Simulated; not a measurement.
# AlNH (doublet): correlated methods under varied settings at scale of all distances = 1.108

What do other methods and options give for AlNH (doublet) at this geometry, and how long do they take?

Method: the settings change from run to run; program: unnamed code, Gaussian basis.

23 further runs of the same task are left out: 3 for a known fault of the program, 1 for a mislabelled method, 18 that didn't finish, 1 set aside as unsound or not needed.

## 1. The system

The geometry derives from a PBE0/def2-TZVP stationary point (not a proven minimum). All distances are scaled together.

3 atoms, charge 0, spin multiplicity 2.

Atoms are counted from 1 here; the program's logs count them from 0.

Bond lengths: Al1–N2 1.920 Å, Al1–H3 1.751 Å. Angles: N2–Al1–H3 180.0°.

## 2. CISD/cc-pVDZ

Input file in.yaml:

```yaml
crystal:
  periodic: [false, false, false]
  atoms:
    - {symbol: Al, position_ang: [0.000000, 0.000000, 0.056323]}
    - {symbol: N, position_ang: [0.000000, 0.000000, -1.863391]}
    - {symbol: H, position_ang: [0.000000, 0.000000, 1.807068]}
basis:
  gaussian: {orbitals: cc-pVDZ, fitting: {mean_field: def2-universal-jkfit}}
magnetization: {spin_polarized: false, initial_magnetization: 1}
correlation: {active_space: {ras: {orbitals: [4, 1, 26], electrons: 9, max_holes: 2, max_particles: 2}, fixed_orbitals: true}}
```

Run with:

```sh
$ dft run in.yaml --threads 1 --pin off --events-out ev --progress --plain --max-ram 2393MiB
```

Standard output:

```text
Functional definition: HF
  name "HF"
  cite "Fock, Z. Phys. 61, 126 (1930) doi:10.1007/BF01340294"
  parent pbe
  exchange = exact_x
  correlation = 0
223 factors; integrals over basis functions are off by at most 4.2e-1 eV
mean field evaluation 1: about -8072.9271 eV, gradient 2.9e1 eV
mean field evaluation 2: about -8063.6876 eV, gradient 5.5e1 eV
mean field evaluation 4: about -8075.9053 eV, gradient 4.0e0 eV
mean field evaluation 8: about -8076.0513 eV, gradient 3.9e-3 eV
mean field evaluation 16: about -8073.2416 eV, gradient 2.7e0 eV
mean field evaluation 32: about -8074.2746 eV, gradient 1.2e0 eV
mean field evaluation 64: about -8075.6006 eV, gradient 8.1e0 eV
mean field -8076.05128172 eV, -296.7894104590 hartree, gradient 1.7e-6 eV, S^2 0.750000; 12 other end points of the search recorded, 0 dependent functions left out
reference -8076.05128172 eV, -296.7894104590 hartree; 11, 10 occupied and 26, 27 virtual orbitals, 223 factors
state -8081.97792041 eV, -297.0072104137 hartree
Total energy: -8081.97792041 eV, -297.0072104137 hartree
```

Wall time 1.6 s (1 thread of Arm Neoverse V1, shared host).

From the report: 8,097 determinants.

## 3. CASCI(1,4)/cc-pVDZ

Input file in.yaml:

```yaml
crystal:
  periodic: [false, false, false]
  atoms:
    - {symbol: Al, position_ang: [0.000000, 0.000000, 0.056323]}
    - {symbol: N, position_ang: [0.000000, 0.000000, -1.863391]}
    - {symbol: H, position_ang: [0.000000, 0.000000, 1.807068]}
basis:
  gaussian: {orbitals: cc-pVDZ}
magnetization: {spin_polarized: false, initial_magnetization: 1}
correlation: {active_space: {window: {electrons: 1, orbitals: 4}, fixed_orbitals: true}}
accuracy: high
scf: {lower_state_search: off}
```

Same command.

Standard output:

```text
Functional definition: HF
  name "HF"
  cite "Fock, Z. Phys. 61, 126 (1930) doi:10.1007/BF01340294"
  parent pbe
  exchange = exact_x
  correlation = 0
these checks for a lower state are left out or cut short: stability, starts, cluster_reference, orbital_swaps, neighbouring_geometries, increment
722 factors; integrals over basis functions are off by at most 5.6e-9 eV
mean field evaluation 1: about -8072.8867 eV, gradient 2.9e1 eV
mean field evaluation 2: about -8072.9105 eV, gradient 2.9e1 eV
mean field evaluation 4: about -8075.6813 eV, gradient 4.3e0 eV
mean field evaluation 8: about -8076.0411 eV, gradient 9.4e-1 eV
mean field evaluation 16: about -8076.0511 eV, gradient 1.4e-8 eV
mean field -8076.05114770 eV, -296.7894055341 hartree, gradient 1.4e-8 eV, S^2 0.750000; 0 other end points of the search recorded, 0 dependent functions left out
reference -8076.05114770 eV, -296.7894055341 hartree; 11, 10 occupied and 26, 27 virtual orbitals, 722 factors
state -8076.05114770 eV, -296.7894055341 hartree
Total energy: -8076.05114770 eV, -296.7894055341 hartree
Checks for a lower state left out: stability, starts, cluster_reference, orbital_swaps, neighbouring_geometries, increment
```

Run time: 0.39 s. Hardware: 1 thread of Arm Neoverse V1, shared host.

From the report: 2 determinants; active occupations 1.00, 0.00, 0.00, 0.00. With so small a space the active step adds no correlation: the energy is the mean field's.

## 4. CCSD on UHF/cc-pVDZ

Input file in.yaml:

```yaml
crystal:
  periodic: [false, false, false]
  atoms:
    - {symbol: Al, position_ang: [0.000000, 0.000000, 0.056323]}
    - {symbol: N, position_ang: [0.000000, 0.000000, -1.863391]}
    - {symbol: H, position_ang: [0.000000, 0.000000, 1.807068]}
basis:
  gaussian: {orbitals: cc-pVDZ}
magnetization: {spin_polarized: true, initial_magnetization: 1}
correlation: {method: ccsd, electrons: outside_noble_gas}
scf: {omitted_lower_state_checks: [cluster_reference]}
```

Same command.

Standard output, shortened:

```text
Functional definition: HF
  name "HF"
  cite "Fock, Z. Phys. 61, 126 (1930) doi:10.1007/BF01340294"
  parent pbe
[...]
360 factors; integrals over basis functions are off by at most 9.4e-4 eV
[...]
mean field -8076.79849379 eV, -296.8168699961 hartree, gradient 1.9e-6 eV, S^2 1.635085; 17 other end points of the search recorded, 0 dependent functions left out
6 core orbitals not correlated: weight in the atoms' cores, before any rotation towards them, 1.000 or more for the frozen orbitals, at most 0.000 for the correlated occupied ones
reference -8076.79849379 eV, -296.8168699961 hartree; 5, 4 occupied and 26, 27 virtual orbitals, 360 factors
second order -4.28739182 eV of doubles, -0.00000000 eV of singles
cycle   1  -4.82984819 eV  change   -5.4e-1 eV  update   1.1e-1
[...]
cycle  18  -5.73933107 eV  change   -2.9e-6 eV  update   1.5e-6
WARN: the results are in doubt because among natural orbitals full CI differs from the method by -0.099 eV
Total energy: -8082.53782486 eV, -297.0277865227 hartree
In doubt: among natural orbitals full CI differs from the method by -0.099 eV
Checks for a lower state left out: cluster_reference
```

Wall time 2.4 s (1 thread of Arm Neoverse V1, shared host).

From the report: ⟨S²⟩ of the determinant 1.635 (pure doublet: 0.75); correlation -5.7393 eV; T1 0.108; largest double amplitude 0.13. The determinant is far from a pure spin state, so its energy mixes those of several spin states (harmless only where they are near-degenerate, as at dissociation). Mind the lines of doubt at the end of the log.

## 5. BCCD(T) on ROHF/cc-pVDZ

Input file in.yaml:

```yaml
crystal:
  periodic: [false, false, false]
  atoms:
    - {symbol: Al, position_ang: [0.000000, 0.000000, 0.056323]}
    - {symbol: N, position_ang: [0.000000, 0.000000, -1.863391]}
    - {symbol: H, position_ang: [0.000000, 0.000000, 1.807068]}
basis:
  gaussian: {orbitals: cc-pVDZ}
magnetization: {spin_polarized: false, initial_magnetization: 1}
correlation: {method: bccd_t, electrons: valence, diis_vectors: 1}
scf: {lower_state_search: off}
output: {forces: true}
```

The command is unchanged.

Standard output, shortened:

```text
Functional definition: HF
  name "HF"
  cite "Fock, Z. Phys. 61, 126 (1930) doi:10.1007/BF01340294"
  parent pbe
[...]
360 factors; integrals over basis functions are off by at most 9.4e-4 eV
[...]
mean field -8076.05110578 eV, -296.7894039935 hartree, gradient 1.6e-6 eV, S^2 0.750000; 0 other end points of the search recorded, 0 dependent functions left out
6 core orbitals not correlated: weight in the atoms' cores, before any rotation towards them, 1.000 or more for the frozen orbitals, at most 0.000 for the correlated occupied ones
reference -8076.05110578 eV, -296.7894039935 hartree; 5, 4 occupied and 26, 27 virtual orbitals, 360 factors
second order -5.79951940 eV of doubles, -0.06194857 eV of singles
cycle   1  -5.88921909 eV  change   -2.7e-2 eV  update   1.6e-1
[...]
cycle  80  -6.40790148 eV  change    4.1e-7 eV  update   8.4e-7
perturbative correction -0.40647004 eV, -0.0149374986 hartree
[...]
Total energy: -8082.86547731 eV, -297.0398275281 hartree
Atom 0 at     0.000000     0.000000     0.056323 Å, force    -0.000000     0.000000    -0.732547 eV/Å
Atom 1 at     0.000000     0.000000    -1.863391 Å, force     0.000000    -0.000000     2.236064 eV/Å
Atom 2 at     0.000000     0.000000     1.807068 Å, force    -0.000000     0.000000    -1.503516 eV/Å
Dipole moment:     0.000000    -0.000000     0.580835 e Å
Checks for a lower state left out: starts, cluster_reference, orbital_swaps, neighbouring_geometries, increment
```

Run time: 3.4 s. Hardware: 1 thread of Arm Neoverse V1, shared host.

From the report: correlation -6.8144 eV; largest double amplitude 0.11.

## 6. MRCISD+Q(relaxed)(1,4)/def2-SVP

Input file in.yaml:

```yaml
crystal:
  periodic: [false, false, false]
  atoms:
    - {symbol: Al, position_ang: [0.000000, 0.000000, 0.056323]}
    - {symbol: N, position_ang: [0.000000, 0.000000, -1.863391]}
    - {symbol: H, position_ang: [0.000000, 0.000000, 1.807068]}
basis:
  gaussian: {orbitals: def2-SVP, fitting: {mean_field: def2-universal-jkfit}}
magnetization: {spin_polarized: false, initial_magnetization: 1}
correlation: {method: fic_mrcisd_q_relaxed, electrons: outside_noble_gas, active_space: {window: {electrons: 1, orbitals: 4}}}
scf: {lower_state_search: full}
```

Launched as before.

Standard output, shortened:

```text
Functional definition: HF
  name "HF"
  cite "Fock, Z. Phys. 61, 126 (1930) doi:10.1007/BF01340294"
  parent pbe
[...]
223 factors; integrals over basis functions are off by at most 4.2e-1 eV
[...]
mean field -8072.37862737 eV, -296.6544429012 hartree, gradient 6.7e-7 eV, S^2 0.750000; 16 other end points of the search recorded, 0 dependent functions left out
reference -8072.37862737 eV, -296.6544429012 hartree; 11, 10 occupied and 26, 27 virtual orbitals, 223 factors
state -8072.37862737 eV, -296.6544429012 hartree
contracted CI cycle   1: correlation 0.00000000 eV, 0.0000000000 hartree, residual 2.06e1 eV
contracted CI cycle   2: correlation -5.37210068 eV, -0.1974210585 hartree, residual 4.24e0 eV
contracted CI cycle   3: correlation -5.75136490 eV, -0.2113587617 hartree, residual 1.82e0 eV
contracted CI cycle   4: correlation -5.82527311 eV, -0.2140748384 hartree, residual 7.90e-1 eV
contracted CI cycle   5: correlation -5.84196641 eV, -0.2146883058 hartree, residual 3.06e-1 eV
contracted CI cycle   6: correlation -5.84416410 eV, -0.2147690694 hartree, residual 1.19e-1 eV
contracted CI cycle   7: correlation -5.84450180 eV, -0.2147814795 hartree, residual 4.26e-2 eV
contracted CI cycle   8: correlation -5.84454310 eV, -0.2147829975 hartree, residual 1.48e-2 eV
contracted CI cycle   9: correlation -5.84454787 eV, -0.2147831726 hartree, residual 5.92e-3 eV
contracted CI cycle  10: correlation -5.84454866 eV, -0.2147832018 hartree, residual 2.67e-3 eV
contracted CI cycle  11: correlation -5.84454885 eV, -0.2147832086 hartree, residual 1.14e-3 eV
contracted CI cycle  12: correlation -5.84454888 eV, -0.2147832098 hartree, residual 5.09e-4 eV
state -8072.37862737 eV, -296.6544429012 hartree; corrected -8078.99733190 eV, -296.8976758061 hartree
WARN: 3 active orbitals are nearly empty or full. The corrections depend on them more than the energy does, and are more stable in an active space without them
Total energy: -8078.99733190 eV, -296.8976758061 hartree
```

It took 1.8 s on 1 thread of Arm Neoverse V1, shared host.

From the report: 2 determinants; active occupations 1.00, 0.00, 0.00, 0.00. 

[end of part 1 of 2]
